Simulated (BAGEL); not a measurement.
**CH3F (fluoromethane) at B3LYP/pcseg-1 (density fitting with svp-jkfit)**

What is the energy difference between two shapes of CH3F (fluoromethane) at B3LYP/pcseg-1 (density fitting with svp-jkfit)? 

The results are computed with BAGEL 1.2.2.

7 further runs of the same task are left out: 7 that didn't finish.

**Measured values to compare with.**

From NIST CCCBDB, for the gas: dipole moment 1.85 D.

The runs below are set against these values where they give the same quantity.

## Step 1: The structure to begin with

CH3F has 5 atoms, charge 0, and is taken as a singlet. As SMILES, `CF`. The coordinates come from a PBE0-D4/def2-TZVP relaxation.

Bond lengths: C1–F2 1.376 Å, C1–H3 1.092 Å, C1–H4 1.092 Å, C1–H5 1.092 Å. Angles: F2–C1–H3 109.1°, F2–C1–H4 109.1°, F2–C1–H5 109.1°, H3–C1–H4 109.9°, H3–C1–H5 109.9°, H4–C1–H5 109.9°.

## Step 2: Energy and gradient at B3LYP/pcseg-1 (density fitting with svp-jkfit)

calc.json

```json
{ "bagel": [

{
  "title": "molecule",
  "basis": "pcseg-1.json",
  "df_basis": "svp-jkfit",
  "angstrom": false,
  "geometry": [
    { "atom": "C", "xyz": [ -0.09580911,  0.06217199,  0.01473986 ] },
    { "atom": "F", "xyz": [  2.06754935, -1.34265041, -0.31860782 ] },
    { "atom": "H", "xyz": [ -1.73609139, -1.18466931, -0.10960412 ] },
    { "atom": "H", "xyz": [ -0.19804330,  1.50422200, -1.45886857 ] },
    { "atom": "H", "xyz": [ -0.03741658,  0.96092573,  1.87215167 ] }
  ]
},
{
  "title": "force",
  "method": [
    {
      "title": "ks",
      "xc_func": "b3lyp"
    }
  ]
}

]}
```

The basis set pcseg-1 is read from a file made from the Basis Set Exchange's data (not shown).

The run is started by

```
$ BAGEL_NUM_THREADS=1 BAGEL calc.json > calc.out
```

The program printed:

```text
* using 1 threads per process

  ===============================================================
  ===============================================================

  *** Geometry ***

  { "atom" : "C", "xyz" : [     -0.095809,      0.062172,      0.014740 ] },
  { "atom" : "F", "xyz" : [      2.067549,     -1.342650,     -0.318608 ] },
  { "atom" : "H", "xyz" : [     -1.736091,     -1.184669,     -0.109604 ] },
  { "atom" : "H", "xyz" : [     -0.198043,      1.504222,     -1.458869 ] },
  { "atom" : "H", "xyz" : [     -0.037417,      0.960926,      1.872152 ] },

  Number of auxiliary basis functions:      206

  Since a DF basis is specified, we compute 2- and 3-index integrals:
    o Being stored without compression. Storage requirement is 0.003 GB

  Number of basis functions:       43
  Number of electrons      :       18

    * METHOD: MOLECULE                             0.03

  The gradients will be computed analytically.

  *** Kohn-Sham DFT ***

    * Removing 7047 points whose weight is below 1.00e-10
    * Grid points: 67483

  === Nuclear Repulsion ===
    37.4512501303

       - DIIS with orbital gradients will be used.

  === KS iteration (b3lyp / pcseg-1.json) ===
      0       -126.23191253          0.18972749           0.08
      1       -113.98230152          0.19280556           0.07
      2       -121.06606825          0.26384420           0.07
      3       -134.71086098          0.17965826           0.07
      4       -136.95452498          0.13675034           0.07
      5       -138.28635919          0.10171612           0.07
      6       -139.25877345          0.05721245           0.07
      7       -139.55980169          0.03552713           0.07
      8       -139.71522888          0.00160011           0.07
      9       -139.71548646          0.00038453           0.07
     10       -139.71550172          0.00001953           0.07
     11       -139.71550175          0.00001033           0.07
     12       -139.71550176          0.00000219           0.07
     13       -139.71550176          0.00000077           0.07
     14       -139.71550176          0.00000028           0.07
     15       -139.71550176          0.00000002           0.07
     16       -139.71550176          0.00000001           0.07
    * SCF iteration converged.

    * Permanent dipole moment:
           (    0.629810,    -0.408960,    -0.097044) a.u.

  * Nuclear energy gradient

    o Atom   0
        x          0.0034048244
        y         -0.0022847522
        z         -0.0005160809
    o Atom   1
        x         -0.0078184942
        y          0.0050870678
        z          0.0012021941
    o Atom   2
        x          0.0033753904
        y          0.0018793842
        z          0.0001405857
    o Atom   3
        x          0.0006596901
        y         -0.0028023297
        z          0.0024708681
    o Atom   4
        x          0.0003902187
        y         -0.0018764260
        z         -0.0033063572
  * Gradient computed with                              0.90

    * METHOD: FORCE                                2.23

  ===============================================================
```

It took 2.4 s on 1 thread of Arm Neoverse V1, shared host; peak memory 0.34 GiB.

## Step 3: The distorted shape at the same level

input.json

```json
{ "bagel" : [

{
  "title" : "molecule",
  "basis" : "pcseg-1.json",
  "df_basis" : "svp-jkfit",
  "angstrom" : false,
  "geometry" : [
    { "atom" : "C", "xyz" : [    -0.11941557,     0.09869851,     0.03133544 ] },
    { "atom" : "F", "xyz" : [     2.08186970,    -1.29197552,    -0.26509267 ] },
    { "atom" : "H", "xyz" : [    -1.78761666,    -1.26589352,    -0.01154623 ] },
    { "atom" : "H", "xyz" : [    -0.26843182,     1.40489799,    -1.46216047 ] },
    { "atom" : "H", "xyz" : [    -0.04063100,     0.96016417,     1.87693079 ] }
  ]
},

{
  "title" : "force",
  "method" : [
    {
      "title" : "ks",
      "xc_func" : "b3lyp"
    }
  ]
}

]}
```

The basis set pcseg-1 is read from a file made from the Basis Set Exchange's data (not shown).

The run is started by

```
$ BAGEL_NUM_THREADS=1 BAGEL input.json > input.out
```

The program printed:

```text
* using 1 threads per process

  ===============================================================
  ===============================================================

  *** Geometry ***

  { "atom" : "C", "xyz" : [     -0.119416,      0.098699,      0.031335 ] },
  { "atom" : "F", "xyz" : [      2.081870,     -1.291976,     -0.265093 ] },
  { "atom" : "H", "xyz" : [     -1.787617,     -1.265894,     -0.011546 ] },
  { "atom" : "H", "xyz" : [     -0.268432,      1.404898,     -1.462160 ] },
  { "atom" : "H", "xyz" : [     -0.040631,      0.960164,      1.876931 ] },

  Number of auxiliary basis functions:      206

  Since a DF basis is specified, we compute 2- and 3-index integrals:
    o Being stored without compression. Storage requirement is 0.003 GB

  Number of basis functions:       43
  Number of electrons      :       18

    * METHOD: MOLECULE                             0.04

  The gradients will be computed analytically.

  *** Kohn-Sham DFT ***

    * Removing 7034 points whose weight is below 1.00e-10
    * Grid points: 67496

  === Nuclear Repulsion ===
    37.3310086993

       - DIIS with orbital gradients will be used.

  === KS iteration (b3lyp / pcseg-1.json) ===
      0       -126.30769431          0.18939579           0.09
      1       -114.12001950          0.19279449           0.07
      2       -121.11685924          0.26432950           0.07
      3       -134.75569015          0.17827888           0.07
      4       -137.03855589          0.13396673           0.07
      5       -138.37791147          0.09818979           0.07
      6       -139.28887112          0.05497963           0.07
      7       -139.56495722          0.03459953           0.07
      8       -139.71248058          0.00152702           0.07
      9       -139.71272241          0.00037292           0.07
     10       -139.71273692          0.00002335           0.07
     11       -139.71273697          0.00001111           0.07
     12       -139.71273698          0.00000165           0.07
     13       -139.71273698          0.00000072           0.07
     14       -139.71273698          0.00000022           0.07
     15       -139.71273698          0.00000002           0.07
     16       -139.71273698          0.00000000           0.07
    * SCF iteration converged.

    * Permanent dipole moment:
           (    0.643778,    -0.420924,    -0.086763) a.u.

  * Nuclear energy gradient

    o Atom   0
        x          0.0165078422
        y          0.0472913367
        z         -0.0163272415
    o Atom   1
        x         -0.0041575238
        y          0.0024264986
        z          0.0029489090
    o Atom   2
        x         -0.0170825669
        y         -0.0158458764
        z          0.0007574140
    o Atom   3
        x          0.0028099883
        y         -0.0233210490
        z          0.0215277749
    o Atom   4
        x          0.0019278069
        y         -0.0105578129
        z         -0.0089120237
  * Gradient computed with                              0.95

    * METHOD: FORCE                                2.28

  ===============================================================
```

Run time: 2.5 s. Hardware: 1 thread of Arm Neoverse V1, shared host; peak memory 0.34 GiB.

## Step 4: Results

At B3LYP/pcseg-1 (density fitting with svp-jkfit):

```
                                 quantity          value
                first shape: total energy  -139.71550 Eh
               first shape: dipole moment         1.92 D
    first shape: largest force on an atom     0.484 eV/Å
            distorted shape: total energy  -139.71274 Eh
           distorted shape: dipole moment         1.97 D
distorted shape: largest force on an atom     2.709 eV/Å
   energy change with the atoms displaced       0.075 eV
```

**Reading.** With the atoms displaced the energy rises by 0.08 eV (7.3 kJ/mol). The first shape isn't relaxed at this level, so the change isn't measured from a minimum. The largest force (first shape) is 0.48 eV/Å: the shape isn't a stationary point for this species at this level. The measured dipole moment is 1.85 D (NIST CCCBDB); the computed value is 0.07 D (4 %) too high.
